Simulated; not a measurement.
# CO (triplet): from Hartree-Fock to the top rungs at distance O1–C2 = 0.935 Å, 6-31G, part 2 of 2

Gaussian basis; 6-31G, core rule «outside noble gas», up to 2 orbitals frozen. Earlier steps stand in the parts before.

### 15 CASSCF and NEVPT2, 10 electrons in 8 orbitals

Contents of in.yaml:

```yaml
crystal:
  periodic: [false, false, false]
  atoms:
    - {symbol: O, position_ang: [0.000000, 0.000000, 0.000000]}
    - {symbol: C, position_ang: [0.000000, 0.000000, 0.935000]}
basis:
  gaussian: {orbitals: 6-31G}
magnetization: {spin_polarized: false, initial_magnetization: 2}
correlation: {method: sc_nevpt2, electrons: outside_noble_gas, active_space: {window: {electrons: 10, orbitals: 8}, shells: [{species: C, l: s, shell: 2}, {species: C, l: p, shell: 2}, {species: O, l: s, shell: 2}, {species: O, l: p, shell: 2}]}}
```

Command:

```sh
$ dft run in.yaml --threads 1 --pin off --events-out ev --progress --plain --max-ram 2393MiB
```

Log:

```text
Functional definition: HF
  name "HF"
  cite "Fock, Z. Phys. 61, 126 (1930) doi:10.1007/BF01340294"
  parent pbe
  exchange = exact_x
  correlation = 0
340 factors; integrals over basis functions are off by at most 6.1e-8 eV
mean field evaluation 1: about -3052.4065 eV, gradient 2.5e1 eV
mean field evaluation 2: about -3052.4317 eV, gradient 2.5e1 eV
mean field evaluation 4: about -3054.4253 eV, gradient 3.6e0 eV
mean field evaluation 8: about -3054.4793 eV, gradient 7.5e-4 eV
mean field evaluation 16: about -3054.4866 eV, gradient 7.2e-3 eV
mean field -3054.47933622 eV, -112.2500452057 hartree, gradient 1.3e-6 eV, S^2 2.000000; 2 other end points of the search recorded, 0 dependent functions left out
reference -3054.47933622 eV, -112.2500452057 hartree; 8, 6 occupied and 10, 12 virtual orbitals, 340 factors
state -3056.47268933 eV, -112.3232995812 hartree
state -3056.47268933 eV, -112.3232995812 hartree; corrected -3058.30784335 eV, -112.3907402476 hartree
Total energy: -3058.30784335 eV, -112.3907402476 hartree
Checks for a lower state left out: starts, orbital_swaps
```

It took 2 s on 1 thread of Arm Neoverse V1, shared host.

From the report: 784 determinants; active occupations 2.00, 1.99, 1.99, 1.96, 1.01, 1.00, 0.05, 0.01.

### 16 Full CI

Contents of in.yaml:

```yaml
crystal:
  periodic: [false, false, false]
  atoms:
    - {symbol: O, position_ang: [0.000000, 0.000000, 0.000000]}
    - {symbol: C, position_ang: [0.000000, 0.000000, 0.935000]}
basis:
  gaussian: {orbitals: 6-31G}
magnetization: {spin_polarized: false, initial_magnetization: 2}
correlation: {method: fci, electrons: outside_noble_gas}
```

Same command.

Log:

```text
Functional definition: HF
  name "HF"
  cite "Fock, Z. Phys. 61, 126 (1930) doi:10.1007/BF01340294"
  parent pbe
  exchange = exact_x
  correlation = 0
340 factors; integrals over basis functions are off by at most 6.1e-8 eV
mean field evaluation 1: about -3052.4065 eV, gradient 2.5e1 eV
mean field evaluation 2: about -3052.4317 eV, gradient 2.5e1 eV
mean field evaluation 4: about -3054.4253 eV, gradient 3.6e0 eV
mean field evaluation 8: about -3054.4793 eV, gradient 7.5e-4 eV
mean field evaluation 16: about -3054.4866 eV, gradient 7.2e-3 eV
mean field -3054.47933622 eV, -112.2500452057 hartree, gradient 1.3e-6 eV, S^2 2.000000; 2 other end points of the search recorded, 0 dependent functions left out
mean field evaluation 32: about -3054.5446 eV, gradient 1.5e0 eV
2 core orbitals not correlated: weight in the atoms' cores, before any rotation towards them, 1.000 or more for the frozen orbitals, at most 0.000 for the correlated occupied ones
reference -3054.47933622 eV, -112.2500452057 hartree; 6, 4 occupied and 10, 12 virtual orbitals, 340 factors
state -3058.82791393 eV, -112.4098524889 hartree
Total energy: -3058.82791393 eV, -112.4098524889 hartree
```

Wall time 34 s (1 thread of Arm Neoverse V1, shared host); peak memory 0.53 GiB.

From the report: 4,769,856 determinants, symmetry B1.

### 17 How many determinants matter

Natural occupations of the FCI state about the gap (report; correlated orbitals 1 to 10): 1.990, 1.981, 1.975, 1.947, 1.004, 0.998, 0.048, 0.013, 0.012, 0.010. The count of effectively unpaired electrons, Σ n²(2 − n)², is 2.03; a single determinant of this spin has 2.

### 18 The ladder

The yardstick is full CI for this spin, exact in this basis with these frozen cores. Rows without a time are mean-field rows or come out of runs for another level: lower rungs of the coupled-cluster runs, CASSCF and MRCISD of the multireference runs, or the Hartree-Fock search.

Differences are taken before rounding.

```
          method  energy from the lowest ROHF (meV)  from FCI (meV)    time
             ROHF                               0.0         +4348.6        
             UHF                            -125.8         +4222.8        
            RMP2                           -4017.2          +331.5        
            UMP2                           -4011.5          +337.2        
            CISD                           -4084.2          +264.5  0.66 s
           RCCSD                           -4256.3           +92.4        
           UCCSD                           -4260.1           +88.5        
        RCCSD(T)                           -4328.4           +20.2  0.36 s
        UCCSD(T)                           -4329.1           +19.5  0.36 s
         BCCD(T)                           -4328.4           +20.2  0.48 s
          RCCSDT                           -4337.7           +10.9        
          UCCSDT                           -4338.2           +10.5        
          CISDTQ                           -4341.5            +7.2   5.5 s
       RCCSDT(Q)                           -4348.7             0.0   3.4 s
       UCCSDT(Q)                           -4349.2            -0.5     3 s
         RCCSDTQ                           -4348.1            +0.6    32 s
         UCCSDTQ                           -4348.4            +0.3    32 s
     CASSCF pair                            -762.0         +3586.6        
     NEVPT2 pair                           -4135.5          +213.2  0.21 s
     MRCISD pair                           -4146.2          +202.5        
   MRCISD+Q pair                           -4286.7           +62.0  0.51 s
  CASSCF valence                           -1993.4         +2355.2        
  NEVPT2 valence                           -3828.6          +520.1     2 s
  MRCISD valence                           -4261.3           +87.3        
MRCISD+Q valence                           -4326.3           +22.4   2.7 s
             FCI                           -4348.6               0    34 s
```

Among the levels timed on like hardware and quicker than the yardstick, those that no quicker one beats, quickest first: NEVPT2 pair (0.21 s, +213.2 meV); UCCSD(T) (0.36 s, +19.5 meV); UCCSDT(Q) (3 s, -0.5 meV); RCCSDT(Q) (3.4 s, 0.0 meV).

### 19 What came out

The summary covers parts 1 to 2.

```
                         quantity                                                                                                          value
          FCI from the ROHF energy                                                                                                     -4.3486 eV
                    RMP2 from FCI                                                                                                     +331.5 meV
                    UMP2 from FCI                                                                                                     +337.2 meV
                   RCCSD from FCI                                                                                                      +92.4 meV
                RCCSD(T) from FCI                                                                                                      +20.2 meV
                UCCSD(T) from FCI                                                                                                      +19.5 meV
               RCCSDT(Q) from FCI                                                                                                        0.0 meV
               UCCSDT(Q) from FCI                                                                                                       -0.5 meV
             NEVPT2 pair from FCI                                                                                                     +213.2 meV
           MRCISD+Q pair from FCI                                                                                                      +62.0 meV
          NEVPT2 valence from FCI                                                                                                     +520.1 meV
levels within 1 kcal/mol (43 meV)  RCCSD(T), UCCSD(T), BCCD(T), RCCSDT, UCCSDT, CISDTQ, RCCSDT(Q), UCCSDT(Q), RCCSDTQ, UCCSDTQ, MRCISD+Q valence
                    T1 diagnostic                                                                                                          0.019
   effectively unpaired electrons                                                                                                           2.03
```

RCCSD(T) misses by +20.2 meV, 0.5 % of the correlation energy. One determinant dominates. Of the multireference levels listed MRCISD+Q valence comes nearest in total energy (+22.4 meV), which doesn't show that its space is the better one. These misses are within one basis, not against nature; the frozen cores of restricted and unrestricted runs differ, which can shift their rows.

Levels on UHF freeze UHF's core orbitals, full CI those of ROHF, so the U rows can settle a little off it for that reason alone.

With open shells the CI space here admits some higher excitations, so it is larger than plain CISD.

For cost: RCCSDT(Q) gets within 0.0 meV in 3.4 s, where FCI took 34 s; the quickest level in the cost chart, NEVPT2 pair, takes 0.21 s and misses by 213.2 meV.
